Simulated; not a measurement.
In DFT-r²SCAN with PAW potentials, MgS in the rock salt structure (Fm-3m) relaxes to a = 5.205 Å. Mg has 6 nearest neighbours from 2.60 Å (octahedral); S has 6 nearest neighbours from 2.60 Å (octahedral). Against the elements it lies at -1.67 eV/atom, with no fitted shifts.

It is gapped at this level: 3.47 eV (indirect). The valence maximum lies at Γ and the conduction minimum at X (3 equivalent valleys). HSE06 on the same cell gives 3.80 eV. The electron mass is 0.30, 0.30, 0.52 mₑ (principal values).

The bulk modulus is 79.8 GPa. The relaxed-ion elastic constants in GPa are C11 = 152, C12 = 43.9, C44 = 60.1. The elastic constants imply a Debye temperature near 588 K. Perturbation theory gives ε∞ = 4.89. Letting the ions move raises it to ε0 = 14.4. Born charges are Mg +2.30, S -2.30 e. The phonon dispersion is stable (no imaginary branch). Without the LO–TO term the highest mode at Γ lies at 237 cm⁻¹. Bader charges are Mg +1.71, S -1.71 e.

Measured, for comparison: a (Å) 5.188 [static lattice; 0 K; as given in Tamar Goldzak, Xiao Wang, Hong-Zhou Ye et al., The Journal of Chemical Physics (2022), arXiv:2208.04865] against 5.205; B₀ (GPa) 81.0 [static lattice; 0 K; as given in Tamar Goldzak, Xiao Wang, Hong-Zhou Ye et al., The Journal of Chemical Physics (2022), arXiv:2208.04865] against 79.8; ω_TO (cm⁻¹) 240 [temperature not stated; as given in Artem Chmeruk, Maribel Núñez-Valdez, Applied Physics A (2023), arXiv:2212.11645] against 237. The calculation is for a static lattice.

The r²SCAN relaxation kept the symmetry of its start. The references are the lowest solids computed at this level, not always the standard phases.

Potentials: the earlier of the program's two PAW sets. The files were generated under PBE; for other functionals the program regenerates the frozen cores, and for LDA and PBEsol the local potential too.
